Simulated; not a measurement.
## NbCo2: computed property card

NbCo$_{2}$:
```
CELL_PARAMETERS angstrom
      0.00000     3.32276     3.32276
      3.32276     0.00000     3.32276
      3.32276     3.32276     0.00000
ATOMIC_POSITIONS crystal
  Nb 0.00000 0.00000 0.00000
  Nb 0.25000 0.25000 0.25000
  Co 0.62500 0.62500 0.62500
  Co 0.12500 0.62500 0.62500
  Co 0.62500 0.62500 0.12500
  Co 0.62500 0.12500 0.62500
```

Space group Fd-3m (No. 227), cubic Laves (MgCu2 type); conventional cell a = b = c = 6.6455 Å, α = β = γ = 90.00°.

Method: plane-wave PAW PBEsol. The cell and atoms are relaxed at this level. Other levels are named where they apply.

### Cell and energy

| Quantity | Result |
|---|---|
| Volume per atom | 12.23 Å³ |
| Density | 9.54 g/cm³ |
| Formation energy from the elements (no fitted shifts) | -0.20 eV/atom |

### Electronic structure

| Quantity | Result |
|---|---|
| Electronic character | metallic (no gap) |
| Density of states at the Fermi level | 1.4 states/eV per atom (mean over ±0.08 eV) |
| Gap with spin–orbit coupling | none (metallic) |

### Magnetism

| Quantity | Result |
|---|---|
| Magnetic order | non-magnetic (starting moments vanished) |

### Mechanics

| Property | Value |
|---|---|
| Bulk modulus (Birch–Murnaghan fit) | 260 GPa |
| Pressure derivative B′ | 4.4 |
| Elastic constants (relaxed ions, GPa) | C11 = 400, C12 = 191, C44 = 148 |
| Mechanical stability | stable (all eigenvalues of C positive) |
| Hill bulk and shear moduli | 260 and 129 GPa |
| Young's modulus | 332 GPa |
| Poisson's ratio | 0.29 |
| Debye temperature from the elastic constants | 529 K |

### Phonons

| Property | Result |
|---|---|
| Highest zone-centre frequency | 368 cm⁻¹ |
| Zone-centre stability | unstable, softest mode 61i cm⁻¹ |

Measured values beside these (the calculation is for a static lattice, so differences also hold thermal and zero-point effects unless the basis says static lattice):

| quantity | measured | PBEsol | basis and source |
|---|---|---|---|
| ΔH_f (eV/atom) | -0.07 | -0.20 | room temperature; 298 K; as given in Amanda Wang, Ryan Kingsbury, Matthew McDermott et al., Scientific Reports (2021), doi:10.1038/s41598-021-94550-5 |

The workflow started from a Materials Project entry (that database holds measured and hypothetical structures alike); the Crystallography Open Database files this formula in space group No. 227, but the cells were not matched. Whether it is the stable phase at ambient conditions was not checked. The cell was relaxed with PBEsol under the symmetry of its start. The workflow began spin-polarised and lost its moments. As this level gives no gap, shear constants depend on the k-mesh and smearing (Fermi–Dirac, 0.1 eV here). As this level gives no gap, phonon frequencies hold no LO–TO term and depend on the k-mesh and smearing (Fermi–Dirac, 0.1 eV here). On the denser mesh and wider smearing of the elastic run this cell carries a stress of 0.4 GPa. The references are the lowest solids computed at this level, not always the standard phases. Scalar-relativistic: spin–orbit coupling is off unless named, which matters more the heavier the elements.

Potentials: the later of the program's two PAW sets.
